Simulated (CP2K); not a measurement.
# C2H5Cl (chloroethane) at r2SCAN/TZV2P-MOLOPT-SCAN-GTH (core potential)

Wanted: a single-point energy of C2H5Cl (chloroethane). 

Program for the calculation: CP2K 2026.2.

1 further run of the same task is left out (set aside as unsound or not needed).

## Step 1: The system as given

C2H5Cl: 8 atoms, total charge 0, spin state singlet. SMILES: `CCCl`. The coordinates come from a PBE0-D4/def2-TZVP relaxation.

Bond lengths: C1–C2 1.507 Å, C2–Cl3 1.788 Å, C1–H4 1.094 Å, C1–H5 1.091 Å, C1–H6 1.091 Å, C2–H7 1.089 Å, C2–H8 1.089 Å. Some angles: C1–C2–Cl3 111.4°, C1–C2–H7 111.9°, C1–C2–H8 111.9°, Cl3–C2–H7 106.3°, Cl3–C2–H8 106.3°, C2–C1–H4 109.6°, C2–C1–H5 111.0°, C2–C1–H6 111.0°, H7–C2–H8 108.7°, H4–C1–H5 108.4°.

## Step 2: A single-point energy at r2SCAN/TZV2P-MOLOPT-SCAN-GTH (core potential)

Contents of run.inp:

```
&GLOBAL
 PROJECT run
 RUN_TYPE ENERGY
 PRINT_LEVEL MEDIUM
&END GLOBAL
&FORCE_EVAL
 METHOD QUICKSTEP
 &DFT
  BASIS_SET_FILE_NAME BASIS_MOLOPT_UZH
  POTENTIAL_FILE_NAME POTENTIAL_UZH
  CHARGE 0
  MULTIPLICITY 1
  &QS
   METHOD GPW
   EPS_DEFAULT 1.0E-10
  &END QS
  &MGRID
   CUTOFF 550
   REL_CUTOFF 50
   NGRIDS 4
  &END MGRID
  &POISSON
   PERIODIC NONE
   POISSON_SOLVER MULTIPOLE
  &END POISSON
  ! self-consistent field
  &SCF
   SCF_GUESS ATOMIC
   EPS_SCF 1.0E-06
   MAX_SCF 30
   &OT ON
    MINIMIZER DIIS
    PRECONDITIONER FULL_SINGLE_INVERSE
   &END OT
   &OUTER_SCF
    EPS_SCF 1.0E-06
    MAX_SCF 5
   &END OUTER_SCF
  &END SCF
  ! exchange and correlation
  &XC
   &XC_FUNCTIONAL
    &MGGA_X_R2SCAN
    &END MGGA_X_R2SCAN
    &MGGA_C_R2SCAN
    &END MGGA_C_R2SCAN
   &END XC_FUNCTIONAL
  &END XC
  ! extra output
  &PRINT
   &MOMENTS
    PERIODIC F
    REFERENCE COM
    MAX_MOMENT 1
   &END MOMENTS
   &MO_CUBES
    NLUMO 1
    NHOMO -1
    WRITE_CUBE F
   &END MO_CUBES
   &HIRSHFELD OFF
   &END HIRSHFELD
  &END PRINT
 &END DFT
 &SUBSYS
  ! box in angstrom
  &CELL
   ABC [angstrom] 10.3 9.7 9.1
   PERIODIC NONE
  &END CELL
  &COORD
   UNIT bohr
   C     -0.8371676     1.1070016    -0.5876670
   C      0.5235486    -1.1700239     0.4481108
   Cl     3.5277596    -0.3296816     1.7451243
   H     -2.6632099     0.5283296    -1.3647035
   H      0.2552075     2.0011255    -2.0902639
   H     -1.1727451     2.5039438     0.8909870
   H      0.8976577    -2.5719551    -1.0124019
   H     -0.5310508    -2.0687210     1.9708332
  &END COORD
  &TOPOLOGY
   &CENTER_COORDINATES
   &END CENTER_COORDINATES
  &END TOPOLOGY
  &KIND C
   BASIS_SET TZV2P-MOLOPT-SCAN-GTH-q4
   POTENTIAL GTH-SCAN-q4
  &END KIND
  &KIND Cl
   BASIS_SET TZV2P-MOLOPT-SCAN-GTH-q7
   POTENTIAL GTH-SCAN-q7
  &END KIND
  &KIND H
   BASIS_SET TZV2P-MOLOPT-SCAN-GTH-q1
   POTENTIAL GTH-SCAN-q1
  &END KIND
 &END SUBSYS
&END FORCE_EVAL
```

Run with:

```bash
OMP_NUM_THREADS=1 cp2k.psmp -i run.inp > run.out 2>&1
```

What values should one expect? Wanted: total energy; dipole moment; HOMO energy; LUMO energy; HOMO–LUMO gap.

Computed results:

Level: r2SCAN/TZV2P-MOLOPT-SCAN-GTH (core potential).

| quantity | value |
| --- | --- |
| total energy | -29.35382 Eh |
| dipole moment | 2.11 D |
| HOMO energy | -7.18 eV |
| LUMO energy | 0.19 eV |
| HOMO–LUMO gap | 7.37 eV |

In words: The measured dipole moment is 2.05 D (NIST CCCBDB); the computed value is 0.06 D (3 %) too high.

**Sources of the measured values.**

From NIST CCCBDB, for the gas: dipole moment 2.05 D.

The CP2K run behind this (8 atoms in its input) needed 86 s of wall time on one thread of Arm Neoverse V1. The host was shared, so the time is rough.
